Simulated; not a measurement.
# BH3 (triplet): PBE, r2SCAN, PBE0, B3LYP, wB97X-V over vertical spin and charge gaps and displaced geometries, cc-pVDZ, part 2 of 3

Gaussian basis; cc-pVDZ, all electrons in the functionals.

## Step 15: r2SCAN, displaced geometry v2

File in.yaml:

```yaml
crystal:
  periodic: [false, false, false]
  atoms:
    - {symbol: B, position_ang: [-0.096070, 0.006930, 0.086383]}
    - {symbol: H, position_ang: [0.165366, 0.554382, -0.982963]}
    - {symbol: H, position_ang: [0.540055, -0.017176, 1.029366]}
    - {symbol: H, position_ang: [0.325012, -0.611533, -0.972930]}
basis:
  gaussian: {orbitals: cc-pVDZ}
magnetization: {spin_polarized: true, initial_magnetization: 2}
hamiltonian: {xc: {name: r2SCAN}}
```

On the command line:

```console
$ dft run in.yaml --threads 1 --pin off --events-out ev --progress --plain --max-ram 2393MiB
```

The log of the run, shortened:

```text
Functional definition: r2SCAN
  name "r2SCAN"
  cite "Furness, Kaplan, Ning, Perdew & Sun, J. Phys. Chem. Lett. 11, 8208 (2020) doi:10.1021/acs.jpclett.0c02405"
  cite "Furness, Kaplan, Ning, Perdew & Sun, J. Phys. Chem. Lett. 11, 9248 (2020) doi:10.1021/acs.jpclett.0c03077"
  parent r2scan
[...]
328 factors; their error is unknown
[...]
mean field -719.67987563 eV, -26.4477476128 hartree, gradient 8.7e-5 eV, S^2 2.005649; 0 other end points of the search recorded, 0 dependent functions left out
reference -719.67988450 eV, -26.4477479388 hartree; 5, 3 occupied and 24, 26 virtual orbitals, 328 factors
Total energy: -719.67988450 eV, -26.4477479388 hartree
```

Wall time 0.87 s (1 thread of Intel Xeon Platinum 8259CL at 2.50GHz, shared host).

From the report: ⟨S²⟩ of the determinant 2.006 (pure triplet: 2.00).

From charge 0, triplet: +0.110 eV.

## Step 16: PBE0, charge 0, triplet

File in.yaml:

```yaml
crystal:
  periodic: [false, false, false]
  atoms:
    - {symbol: B, position_ang: [-0.114887, 0.000009, 0.089052]}
    - {symbol: H, position_ang: [0.311423, 0.539087, -0.991887]}
    - {symbol: H, position_ang: [0.609492, -0.000048, 1.028622]}
    - {symbol: H, position_ang: [0.311340, -0.539134, -0.991888]}
basis:
  gaussian: {orbitals: cc-pVDZ}
magnetization: {spin_polarized: true, initial_magnetization: 2}
hamiltonian: {xc: {name: PBE0}}
output: {orbitals: {seedname: orbitals}}
```

The command is unchanged.

The log of the run, shortened:

```text
Functional definition: PBE0
  name "PBE0"
  cite "Adamo & Barone, J. Chem. Phys. 110, 6158 (1999) doi:10.1063/1.478522"
  cite "Perdew, Burke & Ernzerhof, Phys. Rev. Lett. 77, 3865 (1996) doi:10.1103/PhysRevLett.77.3865"
  parent pbe
[...]
328 factors; their error is unknown
[...]
mean field -719.10990650 eV, -26.4268016337 hartree, gradient 2.1e-5 eV, S^2 2.003243; 0 other end points of the search recorded, 0 dependent functions left out
reference -719.10992750 eV, -26.4268024053 hartree; 5, 3 occupied and 24, 26 virtual orbitals, 328 factors
Total energy: -719.10992750 eV, -26.4268024053 hartree
```

Run time: 0.48 s. Hardware: 1 thread of Intel Xeon Platinum 8259CL at 2.50GHz, shared host.

From the report: ⟨S²⟩ of the determinant 2.003 (pure triplet: 2.00).

## Step 17: PBE0, charge 0, singlet

in.yaml: that of step 16 with these lines changed.

```diff
@@ -9,4 +9,4 @@
   gaussian: {orbitals: cc-pVDZ}
-magnetization: {spin_polarized: true, initial_magnetization: 2}
+magnetization: {spin_polarized: true, initial_magnetization: 0}
 hamiltonian: {xc: {name: PBE0}}
-output: {orbitals: {seedname: orbitals}}
+output: {forces: true, orbitals: {seedname: orbitals}}
```

Launched as before.

The log of the run:

```text
Functional definition: PBE0
  name "PBE0"
  cite "Adamo & Barone, J. Chem. Phys. 110, 6158 (1999) doi:10.1063/1.478522"
  cite "Perdew, Burke & Ernzerhof, Phys. Rev. Lett. 77, 3865 (1996) doi:10.1103/PhysRevLett.77.3865"
  parent pbe
  parameter a = 0.25
  parameter kappa = 0.804
  parameter beta = 0.06672455060314922
  exchange = (1 - a)*pbe_x(kappa = kappa, mu = beta*pi^2/3) + a*exact_x
  correlation = pbe_c(beta = beta)
261 factors; integrals over basis functions are off by at most 1.3e-3 eV
mean field evaluation 1: about -717.9165 eV, gradient 8.9e0 eV
mean field evaluation 2: about -718.4055 eV, gradient 4.2e0 eV
mean field evaluation 4: about -718.5392 eV, gradient 2.1e-1 eV
mean field evaluation 8: about -718.5377 eV, gradient 1.4e-3 eV
mean field evaluation 16: about -718.8880 eV, gradient 6.3e-2 eV
mean field evaluation 32: about -718.5736 eV, gradient 3.3e0 eV
mean field -718.88824436 eV, -26.4186557004 hartree, gradient 5.6e-6 eV, S^2 0.740738; 4 other end points of the search recorded, 0 dependent functions left out
the calculation of the forces begins
reference -718.88826369 eV, -26.4186564108 hartree; 4, 4 occupied and 25, 25 virtual orbitals, 261 factors
Total energy: -718.88826369 eV, -26.4186564108 hartree
Atom 0 at    -0.114887     0.000009     0.089052 Å, force     1.957047    -0.000152    -2.033878 eV/Å
Atom 1 at     0.311423     0.539087    -0.991887 Å, force    -0.722968     1.797856     0.654096 eV/Å
Atom 2 at     0.609492    -0.000048     1.028622 Å, force    -0.510829     0.000041     0.725692 eV/Å
Atom 3 at     0.311340    -0.539134    -0.991888 Å, force    -0.723250    -1.797745     0.654091 eV/Å
Dipole moment:    -0.000994     0.000000    -0.162165 e Å
```

Run time: 1.4 s. Hardware: 1 thread of Intel Xeon Platinum 8259CL at 2.50GHz, shared host.

From the report: ⟨S²⟩ of the determinant 0.741 (pure singlet: 0.00). The determinant is far from a pure spin state, so its energy mixes those of several spin states (harmless only where they are near-degenerate, as at dissociation).

From charge 0, triplet: +0.222 eV.

Orbitals, density, ELF and potential are computed afterwards from the orbital file.

Frontier orbitals at PBE0/cc-pVDZ (alpha spin), with the share of their density that lies nearest to each atom:

```
orbital  energy (eV)                                   lies on
   HOMO        -6.67   B1 47 %; H2, H4 about 23 % each; H3 8 %
   LUMO        -2.92  B1 61 %; H4 18 %; H2, H3 about 11 % each
```

ELF in a plane through or near 3 of the atoms.

Values, 10 rows by 14 columns:
```
0.00 0.00 0.00 0.00 0.00 0.00 0.00 0.00 0.00 0.00 0.00 0.00 0.00 0.00
0.00 0.00 0.00 0.00 0.01 0.08 0.13 0.10 0.04 0.01 0.00 0.00 0.00 0.00
0.00 0.00 0.00 0.05 0.47 0.73 0.69 0.56 0.36 0.16 0.05 0.00 0.00 0.00
0.00 0.00 0.00 0.21 0.87 0.98 0.95 0.74 0.50 0.56 0.48 0.11 0.00 0.00
0.00 0.00 0.00 0.07 0.76 0.99 0.96 0.51 0.81 0.99 0.99 0.85 0.04 0.00
0.00 0.00 0.00 0.02 0.54 0.89 0.84 0.22 0.78 1.00 1.00 0.94 0.07 0.00
0.00 0.00 0.00 0.21 0.91 0.99 0.97 0.76 0.64 0.89 0.89 0.38 0.01 0.00
0.00 0.00 0.00 0.14 0.72 0.92 0.86 0.66 0.43 0.28 0.16 0.02 0.00 0.00
0.00 0.00 0.00 0.01 0.21 0.48 0.50 0.42 0.23 0.07 0.01 0.00 0.00 0.00
0.00 0.00 0.00 0.00 0.00 0.01 0.01 0.01 0.00 0.00 0.00 0.00 0.00 0.00
```
The map spans 7.7 Å across and 6.3 Å up, centred on the molecule. Atoms in the plane (x, y in Å): H2 (-0.8, 0.5), H3 (1.3, 0.0), H4 (-0.8, -0.5).

On the surface of density 0.002 e/bohr³ the electrostatic potential runs from -0.60 to 1.48 V.

The spin density lies nearest to B1 56 % (both signs); H2 18 %; H4 18 % (beta excess); H3 8 % (both signs).

## Step 18: PBE0, charge 0, quintet

in.yaml: that of step 17 with these lines changed.

```diff
@@ -9,3 +9,3 @@
   gaussian: {orbitals: cc-pVDZ}
-magnetization: {spin_polarized: true, initial_magnetization: 0}
+magnetization: {spin_polarized: true, initial_magnetization: 4}
 hamiltonian: {xc: {name: PBE0}}
```

Same command.

The log of the run:

```text
Functional definition: PBE0
  name "PBE0"
  cite "Adamo & Barone, J. Chem. Phys. 110, 6158 (1999) doi:10.1063/1.478522"
  cite "Perdew, Burke & Ernzerhof, Phys. Rev. Lett. 77, 3865 (1996) doi:10.1103/PhysRevLett.77.3865"
  parent pbe
  parameter a = 0.25
  parameter kappa = 0.804
  parameter beta = 0.06672455060314922
  exchange = (1 - a)*pbe_x(kappa = kappa, mu = beta*pi^2/3) + a*exact_x
  correlation = pbe_c(beta = beta)
261 factors; integrals over basis functions are off by at most 1.3e-3 eV
mean field evaluation 1: about -707.9988 eV, gradient 8.5e0 eV
mean field evaluation 2: about -708.2505 eV, gradient 6.5e0 eV
mean field evaluation 4: about -708.6779 eV, gradient 5.6e-1 eV
mean field evaluation 8: about -708.6997 eV, gradient 4.5e-2 eV
mean field evaluation 16: about -708.6998 eV, gradient 7.9e-5 eV
a density is far from that of the atoms, so the factors are made again for it
288 factors; integrals over basis functions are off by at most 1.1e-3 eV
mean field evaluation 32: about -708.6997 eV, gradient 2.2e-5 eV
mean field -708.69971052 eV, -26.0442339877 hartree, gradient 8.6e-6 eV, S^2 6.000956; 0 other end points of the search recorded, 0 dependent functions left out
the calculation of the forces begins
reference -708.69973263 eV, -26.0442348002 hartree; 6, 2 occupied and 23, 27 virtual orbitals, 288 factors
Total energy: -708.69973263 eV, -26.0442348002 hartree
Atom 0 at    -0.114887     0.000009     0.089052 Å, force    -5.400610     0.000418    -1.667424 eV/Å
Atom 1 at     0.311423     0.539087    -0.991887 Å, force     0.617165     0.699185    -2.302242 eV/Å
Atom 2 at     0.609492    -0.000048     1.028622 Å, force     4.166388    -0.000326     6.271909 eV/Å
Atom 3 at     0.311340    -0.539134    -0.991888 Å, force     0.617057    -0.699277    -2.302243 eV/Å
Dipole moment:     0.184280    -0.000014     0.147507 e Å
```

Wall time 1.2 s (1 thread of Intel Xeon Platinum 8259CL at 2.50GHz, shared host).

From the report: ⟨S²⟩ of the determinant 6.001 (pure quintet: 6.00).

From charge 0, triplet: +10.410 eV.

## Step 19: PBE0, charge 1, doublet

in.yaml: that of step 18 with these lines changed.

```diff
@@ -9,3 +9,4 @@
   gaussian: {orbitals: cc-pVDZ}
-magnetization: {spin_polarized: true, initial_magnetization: 4}
+total_charge: 1
+magnetization: {spin_polarized: true, initial_magnetization: 1}
 hamiltonian: {xc: {name: PBE0}}
```

Same command.

The log of the run:

```text
Functional definition: PBE0
  name "PBE0"
  cite "Adamo & Barone, J. Chem. Phys. 110, 6158 (1999) doi:10.1063/1.478522"
  cite "Perdew, Burke & Ernzerhof, Phys. Rev. Lett. 77, 3865 (1996) doi:10.1103/PhysRevLett.77.3865"
  parent pbe
  parameter a = 0.25
  parameter kappa = 0.804
  parameter beta = 0.06672455060314922
  exchange = (1 - a)*pbe_x(kappa = kappa, mu = beta*pi^2/3) + a*exact_x
  correlation = pbe_c(beta = beta)
261 factors; integrals over basis functions are off by at most 1.3e-3 eV
mean field evaluation 1: about -708.9699 eV, gradient 9.4e0 eV
mean field evaluation 2: about -709.5642 eV, gradient 3.2e0 eV
mean field evaluation 4: about -709.6411 eV, gradient 1.4e-1 eV
mean field evaluation 8: about -709.6397 eV, gradient 7.1e-3 eV
mean field evaluation 16: about -708.9523 eV, gradient 4.0e0 eV
mean field -709.63973855 eV, -26.0787793807 hartree, gradient 3.7e-5 eV, S^2 0.756228; 1 other end points of the search recorded, 0 dependent functions left out
the calculation of the forces begins
reference -709.63975925 eV, -26.0787801414 hartree; 4, 3 occupied and 25, 26 virtual orbitals, 261 factors
Total energy: -709.63975925 eV, -26.0787801414 hartree
Atom 0 at    -0.114887     0.000009     0.089052 Å, force     2.740069    -0.000211    -0.682062 eV/Å
Atom 1 at     0.311423     0.539087    -0.991887 Å, force    -0.797913     0.803116    -0.261772 eV/Å
Atom 2 at     0.609492    -0.000048     1.028622 Å, force    -1.144120     0.000087     1.205608 eV/Å
Atom 3 at     0.311340    -0.539134    -0.991888 Å, force    -0.798037    -0.802993    -0.261773 eV/Å
Dipole moment:    -0.166740     0.000013    -0.246078 e Å
```

It took 0.6 s on 1 thread of Intel Xeon Platinum 8259CL at 2.50GHz, shared host.

From the report: ⟨S²⟩ of the determinant 0.756 (pure doublet: 0.75).

From charge 0, triplet: +9.470 eV.

## Step 20: PBE0, charge 1, quartet

in.yaml: that of step 19 with these lines changed.

```diff
@@ -10,3 +10,3 @@
 total_charge: 1
-magnetization: {spin_polarized: true, initial_magnetization: 1}
+magnetization: {spin_polarized: true, initial_magnetization: 3}
 hamiltonian: {xc: {name: PBE0}}
```

The command is unchanged.

The log of the run:

```text
Functional definition: PBE0
  name "PBE0"
  cite "Adamo & Barone, J. Chem. Phys. 110, 6158 (1999) doi:10.1063/1.478522"
  cite "Perdew, Burke & Ernzerhof, Phys. Rev. Lett. 77, 3865 (1996) doi:10.1103/PhysRevLett.77.3865"
  parent pbe
  parameter a = 0.25
  parameter kappa = 0.804
  parameter beta = 0.06672455060314922
  exchange = (1 - a)*pbe_x(kappa = kappa, mu = beta*pi^2/3) + a*exact_x
  correlation = pbe_c(beta = beta)
261 factors; integrals over basis functions are off by at most 1.3e-3 eV
mean field evaluation 1: about -704.4489 eV, gradient 1.0e1 eV
mean field evaluation 2: about -705.1620 eV, gradient 3.7e0 eV
mean field evaluation 4: about -705.2894 eV, gradient 2.7e-1 eV
mean field evaluation 8: about -705.2903 eV, gradient 4.8e-3 eV
mean field -705.29028113 eV, -25.9189397685 hartree, gradient 8.3e-5 eV, S^2 3.750980; 0 other end points of the search recorded, 0 dependent functions left out
the calculation of the forces begins
reference -705.29030447 eV, -25.9189406262 hartree; 5, 2 occupied and 24, 27 virtual orbitals, 261 factors
Total energy: -705.29030447 eV, -25.9189406262 hartree
Atom 0 at    -0.114887     0.000009     0.089052 Å, force    -5.080040     0.000395    -4.248329 eV/Å
Atom 1 at     0.311423     0.539087    -0.991887 Å, force     0.483627     1.274079     0.433229 eV/Å
Atom 2 at     0.609492    -0.000048     1.028622 Å, force     4.112983    -0.000320     3.381874 eV/Å
Atom 3 at     0.311340    -0.539134    -0.991888 Å, force     0.483430    -1.274154     0.433227 eV/Å
Dipole moment:     0.371798    -0.000029     0.058068 e Å
```

It took 0.57 s on 1 thread of Intel Xeon Platinum 8259CL at 2.50GHz, shared host.

From the report: ⟨S²⟩ of the determinant 3.751 (pure quartet: 3.75).

From charge 0, triplet: +13.820 eV.

## Step 21: PBE0, displaced geometry v1

File in.yaml:

```yaml
crystal:
  periodic: [false, false, false]
  atoms:
    - {symbol: B, position_ang: [-0.114206, -0.000529, 0.095527]}
    - {symbol: H, position_ang: [0.311271, 0.522407, -0.996565]}
    - {symbol: H, position_ang: [0.657304, 0.042583, 0.981331]}
    - {symbol: H, position_ang: [0.256375, -0.559318, -1.009377]}
basis:
  gaussian: {orbitals: cc-pVDZ}
magnetization: {spin_polarized: true, initial_magnetization: 2}
hamiltonian: {xc: {name: PBE0}}
output: {orbitals: {seedname: orbitals}}
```

The command is unchanged.

The log of the run, shortened:

```text
Functional definition: PBE0
  name "PBE0"
  cite "Adamo & Barone, J. Chem. Phys. 110, 6158 (1999) doi:10.1063/1.478522"
  cite "Perdew, Burke & Ernzerhof, Phys. Rev. Lett. 77, 3865 (1996) doi:10.1103/PhysRevLett.77.3865"
  parent pbe
[...]
328 factors; their error is unknown
[...]
mean field -719.10182820 eV, -26.4265047617 hartree, gradient 3.7e-5 eV, S^2 2.003136; 0 other end points of the search recorded, 0 dependent functions left out
reference -719.10184913 eV, -26.4265055308 hartree; 5, 3 occupied and 24, 26 virtual orbitals, 328 factors
Total energy: -719.10184913 eV, -26.4265055308 hartree
```

Wall time 0.48 s (1 thread of Intel Xeon Platinum 8259CL at 2.50GHz, shared host).

From the report: ⟨S²⟩ of the determinant 2.003 (pure triplet: 2.00).

From charge 0, triplet: +0.008 eV.

The fields below are evaluated on a grid from the run's orbitals.

Frontier orbitals at PBE0/cc-pVDZ (alpha spin), with the share of their density that lies nearest to each atom:

```
orbital  energy (eV)                                  lies on
   HOMO        -6.49  B1 74 %; H3 11 %; H2, H4 about 8 % each
   LUMO         2.04                H4 45 %; B1 28 %; H3 18 %
```

ELF in a plane through or near 3 of the atoms.

Ten even steps from '0' (0.00) to '9' (1.00):
```
0000000000000000000000000000
0000000000000000000000000000
0000000000000000000000000000
0000000001121100000000000000
0000000013454211000000000000
0000000147887521111100000000
0000001379999843457764200000
0000001379999854799998510000
0000000269999845899999830000
0000000158999624899999950000
0000001268999614899999950000
0000002489999745899999830000
0000003589999854789988510000
0000002489999743456654100000
0000001146776432211100000000
0000000013443211100000000000
0000000001111100000000000000
0000000000000000000000000000
0000000000000000000000000000
0000000000000000000000000000
```
The map spans 7.7 Å across and 6.3 Å up, centred on the molecule. Atoms in the plane (x, y in Å): H2 (-0.7, 0.6), H3 (1.3, 0.0), H4 (-0.8, -0.5).

On the surface of density 0.002 e/bohr³ the electrostatic potential runs from -0.70 V near B1 to 1.72 V near H2.

The spin density lies nearest to B1 58 %; H2, H4 about 18 % each; H3 6 %.

## Step 22: PBE0, displaced geometry v2

File in.yaml:

```yaml
crystal:
  periodic: [false, false, false]
  atoms:
    - {symbol: B, position_ang: [-0.096070, 0.006930, 0.086383]}
    - {symbol: H, position_ang: [0.165366, 0.554382, -0.982963]}
    - {symbol: H, position_ang: [0.540055, -0.017176, 1.029366]}
    - {symbol: H, position_ang: [0.325012, -0.611533, -0.972930]}
basis:
  gaussian: {orbitals: cc-pVDZ}
magnetization: {spin_polarized: true, initial_magnetization: 2}
hamiltonian: {xc: {name: PBE0}}
output: {orbitals: {seedname: orbitals}}
```

Same command.

The log of the run, shortened:

```text
Functional definition: PBE0
  name "PBE0"
  cite "Adamo & Barone, J. Chem. Phys. 110, 6158 (1999) doi:10.1063/1.478522"
  cite "Perdew, Burke & Ernzerhof, Phys. Rev. Lett. 77, 3865 (1996) doi:10.1103/PhysRevLett.77.3865"
  parent pbe
[...]
328 factors; their error is unknown
[...]
mean field -719.01083263 eV, -26.4231607360 hartree, gradient 1.2e-5 eV, S^2 2.003703; 0 other end points of the search recorded, 0 dependent functions left out
reference -719.01085285 eV, -26.4231614790 hartree; 5, 3 occupied and 24, 26 virtual orbitals, 328 factors
Total energy: -719.01085285 eV, -26.4231614790 hartree
```

Wall time 0.48 s (1 thread of Intel Xeon Platinum 8259CL at 2.50GHz, shared host).

From the report: ⟨S²⟩ of the determinant 2.004 (pure triplet: 2.00).

From charge 0, triplet: +0.099 eV.

## Step 23: B3LYP, charge 0, triplet

File in.yaml:

```yaml
crystal:
  periodic: [false, false, false]
  atoms:
    - {symbol: B, position_ang: [-0.114887, 0.000009, 0.089052]}
    - {symbol: H, position_ang: [0.311423, 0.539087, -0.991887]}
    - {symbol: H, position_ang: [0.609492, -0.000048, 1.028622]}
    - {symbol: H, position_ang: [0.311340, -0.539134, -0.991888]}
basis:
  gaussian: {orbitals: cc-pVDZ}
magnetization: {spin_polarized: true, initial_magnetization: 2}
hamiltonian: {xc: {name: B3LYP}}
```

Same command.

The log of the run, shortened:

```text
Functional definition: B3LYP
  name "B3LYP"
  cite "Stephens, Devlin, Chabalowski & Frisch, J. Phys. Chem. 98, 11623 (1994) doi:10.1021/j100096a001"
  cite "Becke, Phys. Rev. A 38, 3098 (1988) doi:10.1103/PhysRevA.38.3098"
  cite "Lee, Yang & Parr, Phys. Rev. B 37, 785 (1988) doi:10.1103/PhysRevB.37.785"
  cite "Vosko, Wilk & Nusair, Can. J. Phys. 58, 1200 (1980) doi:10.1139/p80-159"
[...]
328 factors; their error is unknown
[...]
mean field -720.32107503 eV, -26.4713112562 hartree, gradient 1.3e-5 eV, S^2 2.002272; 0 other end points of the search recorded, 0 dependent functions left out
reference -720.32125038 eV, -26.4713177003 hartree; 5, 3 occupied and 24, 26 virtual orbitals, 328 factors
Total energy: -720.32125038 eV, -26.4713177003 hartree
```

Run time: 0.48 s. Hardware: 1 thread of Intel Xeon Platinum 8259CL at 2.50GHz, shared host.

From the report: ⟨S²⟩ of the determinant 2.002 (pure triplet: 2.00).

## Step 24: B3LYP, charge 0, singlet

in.yaml: that of step 23 with these lines changed.

```diff
@@ -9,3 +9,3 @@
   gaussian: {orbitals: cc-pVDZ}
-magnetization: {spin_polarized: true, initial_magnetization: 2}
+magnetization: {spin_polarized: true, initial_magnetization: 0}
 hamiltonian: {xc: {name: B3LYP}}
```

Same command.

The log of the run, shortened:

```text
Functional definition: B3LYP
  name "B3LYP"
  cite "Stephens, Devlin, Chabalowski & Frisch, J. Phys. Chem. 98, 11623 (1994) doi:10.1021/j100096a001"
  cite "Becke, Phys. Rev. A 38, 3098 (1988) doi:10.1103/PhysRevA.38.3098"
  cite "Lee, Yang & Parr, Phys. Rev. B 37, 785 (1988) doi:10.1103/PhysRevB.37.785"
  cite "Vosko, Wilk & Nusair, Can. J. Phys. 58, 1200 (1980) doi:10.1139/p80-159"
[...]
328 factors; their error is unknown
[...]
mean field -720.22914896 eV, -26.4679330355 hartree, gradient 1.3e-5 eV, S^2 0.693797; 3 other end points of the search recorded, 0 dependent functions left out
reference -720.22932145 eV, -26.4679393745 hartree; 4, 4 occupied and 25, 25 virtual orbitals, 328 factors
Total energy: -720.22932145 eV, -26.4679393745 hartree
```

Run time: 1.5 s. Hardware: 1 thread of Intel Xeon Platinum 8259CL at 2.50GHz, shared host.

From the report: ⟨S²⟩ of the determinant 0.694 (pure singlet: 0.00). The determinant is far from a pure spin state, so its energy mixes those of several spin states (harmless only where they are near-degenerate, as at dissociation).

From charge 0, triplet: +0.092 eV.

## Step 25: B3LYP, charge 0, quintet

in.yaml: that of step 24 with these lines changed.

```diff
@@ -9,3 +9,3 @@
   gaussian: {orbitals: cc-pVDZ}
-magnetization: {spin_polarized: true, initial_magnetization: 0}
+magnetization: {spin_polarized: true, initial_magnetization: 4}
 hamiltonian: {xc: {name: B3LYP}}
```

Launched as before.

The log of the run, shortened:

```text
Functional definition: B3LYP
  name "B3LYP"
  cite "Stephens, Devlin, Chabalowski & Frisch, J. Phys. Chem. 98, 11623 (1994) doi:10.1021/j100096a001"
  cite "Becke, Phys. Rev. A 38, 3098 (1988) doi:10.1103/PhysRevA.38.3098"
  cite "Lee, Yang & Parr, Phys. Rev. B 37, 785 (1988) doi:10.1103/PhysRevB.37.785"
  cite "Vosko, Wilk & Nusair, Can. J. Phys. 58, 1200 (1980) doi:10.1139/p80-159"
[...]
328 factors; their error is unknown
[...]
a density is far from that of the atoms, so the factors are made again for it
288 factors; integrals over basis functions are off by at most 1.1e-3 eV
mean field -709.68502312 eV, -26.0804435577 hartree, gradient 8.8e-6 eV, S^2 6.001019; 0 other end points of the search recorded, 0 dependent functions left out
reference -709.68520127 eV, -26.0804501047 hartree; 6, 2 occupied and 23, 27 virtual orbitals, 288 factors
Total energy: -709.68520127 eV, -26.0804501047 hartree
```

Run time: 1.3 s. Hardware: 1 thread of Intel Xeon Platinum 8259CL at 2.50GHz, shared host.

From the report: ⟨S²⟩ of the determinant 6.001 (pure quintet: 6.00).

From charge 0, triplet: +10.636 eV.

(Continued in part 3 of 3.)
